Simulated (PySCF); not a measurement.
**A diatomic session: AlCl, part 1 of 2**

Aim: find the lowest electronic state of AlCl, scan its bond at several levels of theory, and get bond length, wavenumber and dissociation energy from each curve.

The runs use PySCF 2.14.0; Al def2-TZVPP, Cl def2-TZVPP, no relativity.

**Experimental background.**

From Huber and Herzberg, Constants of Diatomic Molecules, 1979, for the gas: bond length Re 2.13011 Å; harmonic wavenumber ωe 481.3 cm⁻¹.

The results are compared with them further down.

**1. Input**

The job is set up so:

- atoms: Al, Cl
- charge: 0
- basis: Al def2-TZVPP, Cl def2-TZVPP
- Hamiltonian: no relativity
- basis functions: 84
- electrons treated: 30
- masses in u: 26.9815, 34.9689
- levels: PBE0, PBE, r²SCAN, BHandHLYP, PW91, LDA, PBEsol, ωB97M-V, HF, MP2, SCS-MP2, CCSD, CCSD(T)
- grid: 80 radial by 434 angular points
- occupations: held fixed by the projection of orbital angular momentum
- dissociation limit: Al + Cl, each in its ground configuration
- starting distance in angstrom: 2.165
- values of 2S to try: 0, 2

Command:

```console
$ OMP_NUM_THREADS=1 python dia.py task.json out
```

The job searches for the state first and then visits each distance with every level. Its results follow level by level.

**2. Which determinant to follow**

At the starting distance of 2.165 Å the search finds these solutions (others can lie among them):

```
2Ms+1  unpaired          term  E (eV)  ⟨S²⟩  ⟨Lz²⟩  μ (D)
    1      none           ¹Σ⁺    0.00  0.00   0.00  -1.63
    3  σ ↑, π ↑            ³Π    2.82  2.00   1.00  -1.87
    1  σ ↓, π ↑  not assigned    3.54  1.01   1.01  -1.53
    3      σ ↑↑           ³Σ⁺    5.21  2.00   0.00  -1.01
    3      π ↑↑  not assigned    6.21  2.02   2.02   3.74
    3      π ↑↑  not assigned    6.40  2.02   2.02   3.86
```

6 of 7 solutions are listed, lowest first.

A term symbol stands only where ⟨S²⟩ and ⟨Lz²⟩ are near those of a pure state. A positive dipole means Al(−)Cl(+).

The most promising solutions are followed along the bond (rough minima from three points):

```
2Ms+1  unpaired  R at minimum (Å)  energy at minimum (eV)
    1      none              2.15                    0.00
    3  σ ↑, π ↑              2.12                    2.80
```

The search made 7 SCF attempts at the starting distance; with the short scans it took 20 s of wall time (1 thread of Arm Neoverse V1, shared host).

**3. PBE0 along the bond**

State followed: ¹Σ⁺ (singlet), closed shell. The scan is laid around 2.153 Å.

Output of the SCF at 2.153 Å:

```text
******** <class 'pyscf.dft.uks_symm.SymAdaptedUKS'> ********
method = SymAdaptedUKS
initial guess = minao
damping factor = 0
level_shift factor = 0
DIIS = <class 'pyscf.scf.diis.CDIIS'>
diis_start_cycle = 1
diis_space = 10
diis_damp = 0
SCF conv_tol = 1e-09
SCF conv_tol_grad = None
SCF max_cycles = 60
direct_scf = False
max_memory 2100 MB (current use 453 MB)
number electrons alpha = 15  beta = 15
XC library pyscf.dft.libxc version 7.0.0
    S. Lehtola, C. Steigemann, M. J.T. Oliveira, and M. A.L. Marques.,  SoftwareX 7, 1–5 (2018)
XC functionals = PBE0
    C. Adamo and V. Barone.,  J. Chem. Phys. 110, 6158 (1999)
    M. Ernzerhof and G. E. Scuseria.,  J. Chem. Phys. 110, 5029 (1999)
small_rho_cutoff = 0
Overwritten attributes  get_hcore get_j get_k get_occ get_jk  of <class 'pyscf.dft.uks_symm.SymAdaptedUKS'>
<class 'pyscf.dft.uks_symm.SymAdaptedUKS'> does not have attributes  refdm
Set gradient conv threshold to 3.16228e-05
init E= -702.439636309473
cycle= 1 E= -702.436133105414  delta_E= 0.0035  |g|= 0.00395  |ddm|= 0.0106
cycle= 2 E= -702.436131698595  delta_E= 1.41e-06  |g|= 0.00501  |ddm|= 0.00954
cycle= 3 E= -702.436144727629  delta_E= -1.3e-05  |g|= 0.000512  |ddm|= 0.00449
cycle= 4 E= -702.436144830905  delta_E= -1.03e-07  |g|= 0.000165  |ddm|= 0.000463
cycle= 5 E= -702.436144846398  delta_E= -1.55e-08  |g|= 2.19e-05  |ddm|= 0.000157
cycle= 6 E= -702.436144846601  delta_E= -2.03e-10  |g|= 1.3e-06  |ddm|= 2.47e-05
Extra cycle  E= -702.436144846599  delta_E= 1.71e-12  |g|= 9.62e-07  |ddm|= 2.34e-06
converged SCF energy = -702.436144846599  <S^2> = -5.6843419e-14  2S+1 = 1
```

Points of the scan, energies from the lowest:

```
 R (Å)  E (eV)  μ (D)  Mulliken charge of Al (e)  Mayer bond order  ⟨S²⟩  HOMO (eV)  LUMO (eV)
1.8516  0.8673   0.38                       0.11              1.36  0.00      -6.40      -1.17
1.9377  0.3763  -0.14                       0.16              1.31  0.00      -6.58      -1.31
2.0238  0.1128  -0.68                       0.21              1.25  0.00      -6.75      -1.45
2.0884  0.0225  -1.11                       0.25              1.20  0.00      -6.89      -1.55
2.1530  0.0000  -1.55                       0.28              1.16  0.00      -7.01      -1.66
2.2176  0.0288  -1.99                       0.32              1.11  0.00      -7.13      -1.76
2.3037  0.1255  -2.58                       0.37              1.05  0.00      -7.27      -1.89
2.4114  0.3094  -3.33                       0.42              0.98  0.00      -7.41      -2.05
2.5405  0.5840  -4.21                       0.46              0.92  0.00      -7.52      -2.24
2.7128  0.9908  -5.36                       0.51              0.85  0.00      -7.52      -2.49
```

Fit: Re = 2.146 Å, ωe = 474 cm⁻¹, ωexe = 1.99 cm⁻¹, αe = 0.00154 cm⁻¹, Be = 0.2403 cm⁻¹, De = 5.16 eV, μ = -1.50 D.

Orbitals nearest the gap at 2.153 Å:

```
spin  orbital  ε (eV)  filled                          made of
both        σ  -22.32     yes                        Cl s 93 %
both        σ  -11.33     yes             Cl p 65 %, Al s 27 %
both        π   -9.21     yes                        Cl p 92 %
both        π   -9.21     yes                        Cl p 92 %
both        σ   -7.01     yes  Al s 66 %, Cl p 17 %, Al p 16 %
both        π   -1.66      no                        Al p 96 %
both        π   -1.66      no                        Al p 96 %
both        σ    0.55      no             Al p 85 %, Al d 11 %
```

Polarisability there: 58.6 bohr³ along the bond, 45.4 across it. Without diffuse functions these come out too small, above all across the bond.

**4. Fields at the reference distance**

The fields below are evaluated on a grid from the run's orbitals.

Frontier orbitals at PBE0, with the share of their density that lies nearest to each atom:

```
orbital  energy (eV)             lies on
   HOMO        -7.01  Al1 81 %; Cl2 19 %
   LUMO        -1.66  Al1 90 %; Cl2 10 %
```

ELF in a plane through or near 2 of the atoms.

Ten even steps from '0' (0.00) to '9' (1.00):
```
0000012221000000000000000000
0002356764110000000000000000
0036899986320001222210000000
0379999998531012444432100000
1489999998541123555543100000
3799999998542245777765311000
5999999974222367888876521000
7999999511101478877887632000
8999998137740487222488743100
8999997178871485265378753100
8999997178871485266388753100
8999998137740487211488743100
7999999511101478877887632000
5999999974222367888876521000
3799999998542245777765311000
1489999998541123555543100000
0379999998531012444432100000
0036899986320001222210000000
0002356764110000000000000000
0000012221000000000000000000
```
The map spans 7.4 Å across and 5.2 Å up, centred on the molecule. Atoms in the plane (x, y in Å): Al1 (-1.1, 0.0), Cl2 (1.1, 0.0).

On the surface of density 0.002 e/bohr³ the electrostatic potential runs, from the 1st to the 99th percentile, from -0.56 V near Cl2 to 1.55 V near Al1.

**5. Excited determinants**

State 2: ³Π (triplet), unpaired electrons σ ↑, π ↑, an excited solution.

Log of the SCF at 2.153 Å:

```text
******** <class 'pyscf.dft.uks_symm.SymAdaptedUKS'> ********
method = SymAdaptedUKS
initial guess = minao
damping factor = 0
level_shift factor = 0
DIIS = <class 'pyscf.scf.diis.CDIIS'>
diis_start_cycle = 1
diis_space = 10
diis_damp = 0
SCF conv_tol = 1e-09
SCF conv_tol_grad = None
SCF max_cycles = 60
direct_scf = False
max_memory 2100 MB (current use 508 MB)
number electrons alpha = 16  beta = 14
XC library pyscf.dft.libxc version 7.0.0
    S. Lehtola, C. Steigemann, M. J.T. Oliveira, and M. A.L. Marques.,  SoftwareX 7, 1–5 (2018)
XC functionals = PBE0
    C. Adamo and V. Barone.,  J. Chem. Phys. 110, 6158 (1999)
    M. Ernzerhof and G. E. Scuseria.,  J. Chem. Phys. 110, 5029 (1999)
small_rho_cutoff = 0
Set gradient conv threshold to 3.16228e-05
init E= -702.336673772935
cycle= 1 E= -702.332817546344  delta_E= 0.00386  |g|= 0.00356  |ddm|= 0.00907
cycle= 2 E= -702.332817753089  delta_E= -2.07e-07  |g|= 0.00423  |ddm|= 0.00768
cycle= 3 E= -702.332826477789  delta_E= -8.72e-06  |g|= 0.000506  |ddm|= 0.00372
cycle= 4 E= -702.332826571084  delta_E= -9.33e-08  |g|= 0.000206  |ddm|= 0.000457
cycle= 5 E= -702.332826599571  delta_E= -2.85e-08  |g|= 3.77e-05  |ddm|= 0.000232
cycle= 6 E= -702.332826602455  delta_E= -2.88e-09  |g|= 9.81e-06  |ddm|= 0.00012
cycle= 7 E= -702.332826602637  delta_E= -1.82e-10  |g|= 1.68e-06  |ddm|= 3.39e-05
Extra cycle  E= -702.33282660264  delta_E= -2.84e-12  |g|= 1.03e-06  |ddm|= 2.58e-06
converged SCF energy = -702.33282660264  <S^2> = 2.0018356  2S+1 = 3.0012235
```

Re = 2.110 Å, ωe = 514 cm⁻¹, ωexe = 2.46 cm⁻¹, αe = 0.00159 cm⁻¹, Be = 0.2485 cm⁻¹, μ = -1.62 D. Its minimum lies 2.80 eV above that of the lowest state.

Energy (eV) from the lowest point of the lowest state:

```
R (Å)  lowest  state 2
1.852   0.867    3.548
1.938   0.376    3.088
2.024   0.113    2.862
2.088   0.022    2.803
2.153   0.000    2.811
2.218   0.029    2.871
2.304   0.125    3.007
2.411   0.309    3.232
2.541   0.584    3.538
2.713   0.991    3.944
```

**6. PBE**

The SCF at the reference distance, 2.153 Å, printed:

```text
******** <class 'pyscf.dft.uks_symm.SymAdaptedUKS'> ********
method = SymAdaptedUKS
initial guess = minao
damping factor = 0
level_shift factor = 0
DIIS = <class 'pyscf.scf.diis.CDIIS'>
diis_start_cycle = 1
diis_space = 10
diis_damp = 0
SCF conv_tol = 1e-09
SCF conv_tol_grad = None
SCF max_cycles = 60
direct_scf = False
max_memory 2100 MB (current use 508 MB)
number electrons alpha = 15  beta = 15
XC library pyscf.dft.libxc version 7.0.0
    S. Lehtola, C. Steigemann, M. J.T. Oliveira, and M. A.L. Marques.,  SoftwareX 7, 1–5 (2018)
XC functionals = PBE
    J. P. Perdew, K. Burke, and M. Ernzerhof.,  Phys. Rev. Lett. 77, 3865 (1996)
    J. P. Perdew, K. Burke, and M. Ernzerhof.,  Phys. Rev. Lett. 78, 1396 (1997)
    J. P. Perdew, K. Burke, and M. Ernzerhof.,  Phys. Rev. Lett. 77, 3865 (1996)
    J. P. Perdew, K. Burke, and M. Ernzerhof.,  Phys. Rev. Lett. 78, 1396 (1997)
small_rho_cutoff = 0
Set gradient conv threshold to 3.16228e-05
init E= -702.377551445203
cycle= 1 E= -702.378999216701  delta_E= -0.00145  |g|= 0.0175  |ddm|= 0.0605
cycle= 2 E= -702.378616478763  delta_E= 0.000383  |g|= 0.0308  |ddm|= 0.0445
cycle= 3 E= -702.379176969531  delta_E= -0.00056  |g|= 0.00245  |ddm|= 0.0282
cycle= 4 E= -702.379177906058  delta_E= -9.37e-07  |g|= 0.000143  |ddm|= 0.00104
cycle= 5 E= -702.37917791151  delta_E= -5.45e-09  |g|= 8.12e-05  |ddm|= 0.000358
cycle= 6 E= -702.379177915933  delta_E= -4.42e-09  |g|= 5.4e-06  |ddm|= 0.000117
cycle= 7 E= -702.379177915942  delta_E= -8.87e-12  |g|= 3.53e-06  |ddm|= 7.79e-06
Extra cycle  E= -702.379177915941  delta_E= 1.59e-12  |g|= 4.24e-06  |ddm|= 6.17e-06
converged SCF energy = -702.379177915941  <S^2> = -6.2172489e-14  2S+1 = 1
```

Re = 2.163 Å, ωe = 459 cm⁻¹, ωexe = 1.95 cm⁻¹, αe = 0.00155 cm⁻¹, Be = 0.2365 cm⁻¹, De = 5.26 eV, μ = -1.51 D.

**7. r²SCAN (meta-GGA)**

Output of the SCF at 2.153 Å:

```text
******** <class 'pyscf.dft.uks_symm.SymAdaptedUKS'> ********
method = SymAdaptedUKS
initial guess = minao
damping factor = 0
level_shift factor = 0
DIIS = <class 'pyscf.scf.diis.CDIIS'>
diis_start_cycle = 1
diis_space = 10
diis_damp = 0
SCF conv_tol = 1e-09
SCF conv_tol_grad = None
SCF max_cycles = 60
direct_scf = False
max_memory 2100 MB (current use 508 MB)
number electrons alpha = 15  beta = 15
XC library pyscf.dft.libxc version 7.0.0
    S. Lehtola, C. Steigemann, M. J.T. Oliveira, and M. A.L. Marques.,  SoftwareX 7, 1–5 (2018)
XC functionals = R2SCAN
    J. W. Furness, A. D. Kaplan, J. Ning, J. P. Perdew, and J. Sun.,  J. Phys. Chem. Lett. 11, 8208-8215 (2020)
    J. W. Furness, A. D. Kaplan, J. Ning, J. P. Perdew, and J. Sun.,  J. Phys. Chem. Lett. 11, 9248-9248 (2020)
    J. W. Furness, A. D. Kaplan, J. Ning, J. P. Perdew, and J. Sun.,  J. Phys. Chem. Lett. 11, 8208-8215 (2020)
    J. W. Furness, A. D. Kaplan, J. Ning, J. P. Perdew, and J. Sun.,  J. Phys. Chem. Lett. 11, 9248-9248 (2020)
small_rho_cutoff = 0
Set gradient conv threshold to 3.16228e-05
init E= -702.639109759279
cycle= 1 E= -702.639618562934  delta_E= -0.000509  |g|= 0.0102  |ddm|= 0.0792
cycle= 2 E= -702.639570932671  delta_E= 4.76e-05  |g|= 0.013  |ddm|= 0.0217
cycle= 3 E= -702.639665904023  delta_E= -9.5e-05  |g|= 0.00213  |ddm|= 0.0137
cycle= 4 E= -702.639667472967  delta_E= -1.57e-06  |g|= 0.000633  |ddm|= 0.00178
cycle= 5 E= -702.639667653414  delta_E= -1.8e-07  |g|= 7.22e-05  |ddm|= 0.000434
cycle= 6 E= -702.639667655192  delta_E= -1.78e-09  |g|= 1.86e-05  |ddm|= 9.41e-05
cycle= 7 E= -702.639667655333  delta_E= -1.41e-10  |g|= 1.01e-06  |ddm|= 1.78e-05
Extra cycle  E= -702.639667655333  delta_E= 6.82e-13  |g|= 6.81e-07  |ddm|= 2.04e-06
converged SCF energy = -702.639667655333  <S^2> = -6.0396133e-14  2S+1 = 1
```

Re = 2.145 Å, ωe = 477 cm⁻¹, ωexe = 2.06 cm⁻¹, αe = 0.00157 cm⁻¹, Be = 0.2406 cm⁻¹, De = 5.23 eV, μ = -1.34 D. 22 s of CPU time for 12 points, integrals apart.

**8. BHandHLYP**

The SCF at the reference distance, 2.153 Å, printed:

```text
******** <class 'pyscf.dft.uks_symm.SymAdaptedUKS'> ********
method = SymAdaptedUKS
initial guess = minao
damping factor = 0
level_shift factor = 0
DIIS = <class 'pyscf.scf.diis.CDIIS'>
diis_start_cycle = 1
diis_space = 10
diis_damp = 0
SCF conv_tol = 1e-09
SCF conv_tol_grad = None
SCF max_cycles = 60
direct_scf = False
max_memory 2100 MB (current use 509 MB)
number electrons alpha = 15  beta = 15
XC library pyscf.dft.libxc version 7.0.0
    S. Lehtola, C. Steigemann, M. J.T. Oliveira, and M. A.L. Marques.,  SoftwareX 7, 1–5 (2018)
XC functionals = BHANDHLYP
    A. D. Becke.,  J. Chem. Phys. 98, 1372 (1993)
    Defined through Gaussian implementation.
small_rho_cutoff = 0
Set gradient conv threshold to 3.16228e-05
init E= -702.706984628862
cycle= 1 E= -702.707876176852  delta_E= -0.000892  |g|= 0.0138  |ddm|= 0.0604
cycle= 2 E= -702.707905038194  delta_E= -2.89e-05  |g|= 0.00897  |ddm|= 0.0182
cycle= 3 E= -702.707936124672  delta_E= -3.11e-05  |g|= 0.00147  |ddm|= 0.0076
cycle= 4 E= -702.707937101738  delta_E= -9.77e-07  |g|= 0.000231  |ddm|= 0.00165
cycle= 5 E= -702.707937143518  delta_E= -4.18e-08  |g|= 3.93e-05  |ddm|= 0.000441
cycle= 6 E= -702.707937145089  delta_E= -1.57e-09  |g|= 9.06e-06  |ddm|= 8.78e-05
cycle= 7 E= -702.707937145154  delta_E= -6.49e-11  |g|= 3.4e-06  |ddm|= 1.59e-05
Extra cycle  E= -702.707937145161  delta_E= -7.05e-12  |g|= 1.9e-06  |ddm|= 3.88e-06
converged SCF energy = -702.707937145161  <S^2> = -6.3948846e-14  2S+1 = 1
```

Re = 2.144 Å, ωe = 475 cm⁻¹, ωexe = 2.06 cm⁻¹, αe = 0.00157 cm⁻¹, Be = 0.2408 cm⁻¹, De = 4.97 eV, μ = -1.66 D.

**9. PW91**

The SCF at the reference distance, 2.153 Å, printed:

```text
******** <class 'pyscf.dft.uks_symm.SymAdaptedUKS'> ********
method = SymAdaptedUKS
initial guess = minao
damping factor = 0
level_shift factor = 0
DIIS = <class 'pyscf.scf.diis.CDIIS'>
diis_start_cycle = 1
diis_space = 10
diis_damp = 0
SCF conv_tol = 1e-09
SCF conv_tol_grad = None
SCF max_cycles = 60
direct_scf = False
max_memory 2100 MB (current use 509 MB)
number electrons alpha = 15  beta = 15
XC library pyscf.dft.libxc version 7.0.0
    S. Lehtola, C. Steigemann, M. J.T. Oliveira, and M. A.L. Marques.,  SoftwareX 7, 1–5 (2018)
XC functionals = PW91,PW91
    J. P. Perdew. In P. Ziesche and H. Eschrig, editors, Proceedings of the 75. WE-Heraeus-Seminar and 21st Annual International Symposium on Electronic Structure of Solids, 11. Berlin, 1991. Akademie Verlag.
    J. P. Perdew, J. A. Chevary, S. H. Vosko, K. A. Jackson, M. R. Pederson, D. J. Singh, and C. Fiolhais.,  Phys. Rev. B 46, 6671 (1992)
    J. P. Perdew, J. A. Chevary, S. H. Vosko, K. A. Jackson, M. R. Pederson, D. J. Singh, and C. Fiolhais.,  Phys. Rev. B 48, 4978 (1993)
    J. P. Perdew. In P. Ziesche and H. Eschrig, editors, Proceedings of the 75. WE-Heraeus-Seminar and 21st Annual International Symposium on Electronic Structure of Solids, 11. Berlin, 1991. Akademie Verlag.
    J. P. Perdew, J. A. Chevary, S. H. Vosko, K. A. Jackson, M. R. Pederson, D. J. Singh, and C. Fiolhais.,  Phys. Rev. B 46, 6671 (1992)
    J. P. Perdew, J. A. Chevary, S. H. Vosko, K. A. Jackson, M. R. Pederson, D. J. Singh, and C. Fiolhais.,  Phys. Rev. B 48, 4978 (1993)
small_rho_cutoff = 0
Set gradient conv threshold to 3.16228e-05
init E= -702.671631114412
cycle= 1 E= -702.673581245751  delta_E= -0.00195  |g|= 0.0102  |ddm|= 0.0687
cycle= 2 E= -702.67343334808  delta_E= 0.000148  |g|= 0.0191  |ddm|= 0.0343
cycle= 3 E= -702.67366723434  delta_E= -0.000234  |g|= 0.0019  |ddm|= 0.0174
cycle= 4 E= -702.673668691462  delta_E= -1.46e-06  |g|= 0.000524  |ddm|= 0.003
cycle= 5 E= -702.673668812652  delta_E= -1.21e-07  |g|= 0.000183  |ddm|= 0.000649
cycle= 6 E= -702.673668830119  delta_E= -1.75e-08  |g|= 2.77e-05  |ddm|= 0.000175
cycle= 7 E= -702.67366883039  delta_E= -2.71e-10  |g|= 1.81e-06  |ddm|= 1.43e-05
Extra cycle  E= -702.673668830384  delta_E= 5.91e-12  |g|= 3.22e-06  |ddm|= 5.15e-06
converged SCF energy = -702.673668830384  <S^2> = -6.3948846e-14  2S+1 = 1
```

Re = 2.161 Å, ωe = 459 cm⁻¹, ωexe = 1.95 cm⁻¹, αe = 0.00155 cm⁻¹, Be = 0.2369 cm⁻¹, De = 5.29 eV, μ = -1.51 D. 10 s of CPU time for 12 points, integrals apart.

**10. LDA**

The SCF at the reference distance, 2.153 Å, printed:

```text
******** <class 'pyscf.dft.uks_symm.SymAdaptedUKS'> ********
method = SymAdaptedUKS
initial guess = minao
damping factor = 0
level_shift factor = 0
DIIS = <class 'pyscf.scf.diis.CDIIS'>
diis_start_cycle = 1
diis_space = 10
diis_damp = 0
SCF conv_tol = 1e-09
SCF conv_tol_grad = None
SCF max_cycles = 60
direct_scf = False
max_memory 2100 MB (current use 510 MB)
number electrons alpha = 15  beta = 15
XC library pyscf.dft.libxc version 7.0.0
    S. Lehtola, C. Steigemann, M. J.T. Oliveira, and M. A.L. Marques.,  SoftwareX 7, 1–5 (2018)
XC functionals = LDA,VWN
    P. A. M. Dirac.,  Math. Proc. Cambridge Philos. Soc. 26, 376 (1930)
    F. Bloch.,  Z. Phys. 57, 545 (1929)
    S. H. Vosko, L. Wilk, and M. Nusair.,  Can. J. Phys. 58, 1200 (1980)
small_rho_cutoff = 0
Set gradient conv threshold to 3.16228e-05
init E= -700.170339886655
cycle= 1 E= -700.175738702844  delta_E= -0.0054  |g|= 0.0468  |ddm|= 0.121
cycle= 2 E= -700.174643136865  delta_E= 0.0011  |g|= 0.0586  |ddm|= 0.072
cycle= 3 E= -700.176208708566  delta_E= -0.00157  |g|= 0.0168  |ddm|= 0.0597
cycle= 4 E= -700.176349199231  delta_E= -0.00014  |g|= 0.000798  |ddm|= 0.0141
cycle= 5 E= -700.176349339865  delta_E= -1.41e-07  |g|= 0.000261  |ddm|= 0.000985
cycle= 6 E= -700.176349365261  delta_E= -2.54e-08  |g|= 5.22e-05  |ddm|= 0.000228
cycle= 7 E= -700.176349366715  delta_E= -1.45e-09  |g|= 6.01e-06  |ddm|= 8.01e-05
cycle= 8 E= -700.17634936674  delta_E= -2.44e-11  |g|= 9.3e-07  |ddm|= 8.32e-06
Extra cycle  E= -700.176349366736  delta_E= 4.09e-12  |g|= 1.63e-06  |ddm|= 2.22e-06
converged SCF energy = -700.176349366736  <S^2> = -6.2172489e-14  2S+1 = 1
```

Re = 2.137 Å, ωe = 474 cm⁻¹, ωexe = 1.98 cm⁻¹, αe = 0.00156 cm⁻¹, Be = 0.2424 cm⁻¹, De = 5.86 eV, μ = -1.44 D.

**11. PBEsol (GGA)**

The SCF at the reference distance, 2.153 Å, printed:

```text
******** <class 'pyscf.dft.uks_symm.SymAdaptedUKS'> ********
method = SymAdaptedUKS
initial guess = minao
damping factor = 0
level_shift factor = 0
DIIS = <class 'pyscf.scf.diis.CDIIS'>
diis_start_cycle = 1
diis_space = 10
diis_damp = 0
SCF conv_tol = 1e-09
SCF conv_tol_grad = None
SCF max_cycles = 60
direct_scf = False
max_memory 2100 MB (current use 510 MB)
number electrons alpha = 15  beta = 15
XC library pyscf.dft.libxc version 7.0.0
    S. Lehtola, C. Steigemann, M. J.T. Oliveira, and M. A.L. Marques.,  SoftwareX 7, 1–5 (2018)
XC functionals = PBEsol
    J. P. Perdew, A. Ruzsinszky, G. I. Csonka, O. A. Vydrov, G. E. Scuseria, L. A. Constantin, X. Zhou, and K. Burke.,  Phys. Rev. Lett. 100, 136406 (2008)
    J. P. Perdew, A. Ruzsinszky, G. I. Csonka, O. A. Vydrov, G. E. Scuseria, L. A. Constantin, X. Zhou, and K. Burke.,  Phys. Rev. Lett. 100, 136406 (2008)
small_rho_cutoff = 0
Set gradient conv threshold to 3.16228e-05
init E= -701.207999518025
cycle= 1 E= -701.209982109962  delta_E= -0.00198  |g|= 0.0375  |ddm|= 0.0729
cycle= 2 E= -701.209038081735  delta_E= 0.000944  |g|= 0.052  |ddm|= 0.0672
cycle= 3 E= -701.210410189296  delta_E= -0.00137  |g|= 0.0106  |ddm|= 0.0517
cycle= 4 E= -701.210462640478  delta_E= -5.25e-05  |g|= 0.000418  |ddm|= 0.00861
cycle= 5 E= -701.210462686744  delta_E= -4.63e-08  |g|= 0.000166  |ddm|= 0.000756
cycle= 6 E= -701.210462701785  delta_E= -1.5e-08  |g|= 3.39e-05  |ddm|= 0.000179
cycle= 7 E= -701.210462702241  delta_E= -4.56e-10  |g|= 1.57e-06  |ddm|= 3.96e-05
Extra cycle  E= -701.210462702239  delta_E= 1.48e-12  |g|= 1.73e-06  |ddm|= 3.74e-06
converged SCF energy = -701.210462702239  <S^2> = -6.750156e-14  2S+1 = 1
```

Re = 2.151 Å, ωe = 467 cm⁻¹, ωexe = 1.95 cm⁻¹, αe = 0.00154 cm⁻¹, Be = 0.2391 cm⁻¹, De = 5.49 eV, μ = -1.43 D.

**12. ωB97M-V**

The SCF at the reference distance, 2.153 Å, printed:

```text
******** <class 'pyscf.dft.uks_symm.SymAdaptedUKS'> ********
method = SymAdaptedUKS
initial guess = minao
damping factor = 0
level_shift factor = 0
DIIS = <class 'pyscf.scf.diis.CDIIS'>
diis_start_cycle = 1
diis_space = 10
diis_damp = 0
SCF conv_tol = 1e-09
SCF conv_tol_grad = None
SCF max_cycles = 60
direct_scf = False
max_memory 2100 MB (current use 510 MB)
number electrons alpha = 15  beta = 15
XC library pyscf.dft.libxc version 7.0.0
    S. Lehtola, C. Steigemann, M. J.T. Oliveira, and M. A.L. Marques.,  SoftwareX 7, 1–5 (2018)
XC functionals = WB97M_V
    N. Mardirossian and M. Head-Gordon.,  J. Chem. Phys. 144, 214110 (2016)
** Following is NLC and NLC Grids **
NLC functional = WB97M_V
small_rho_cutoff = 0
Set gradient conv threshold to 3.16228e-05
init E= -702.670250060555
cycle= 1 E= -702.671449956302  delta_E= -0.0012  |g|= 0.00754  |ddm|= 0.0828
cycle= 2 E= -702.671482185633  delta_E= -3.22e-05  |g|= 0.00232  |ddm|= 0.0167
cycle= 3 E= -702.671484682581  delta_E= -2.5e-06  |g|= 0.000679  |ddm|= 0.00361
cycle= 4 E= -702.671485091903  delta_E= -4.09e-07  |g|= 8.96e-05  |ddm|= 0.00213
cycle= 5 E= -702.671485106151  delta_E= -1.42e-08  |g|= 1.26e-05  |ddm|= 0.000445
cycle= 6 E= -702.671485106297  delta_E= -1.46e-10  |g|= 5.54e-06  |ddm|= 3.41e-05
Extra cycle  E= -702.671485106313  delta_E= -1.66e-11  |g|= 2.56e-06  |ddm|= 7.58e-06
converged SCF energy = -702.671485106313  <S^2> = -5.8619776e-14  2S+1 = 1
```

Re = 2.154 Å, ωe = 467 cm⁻¹, ωexe = 1.94 cm⁻¹, αe = 0.00154 cm⁻¹, Be = 0.2385 cm⁻¹, De = 5.41 eV, μ = -1.81 D.

(Continued in part 2 of 2.)
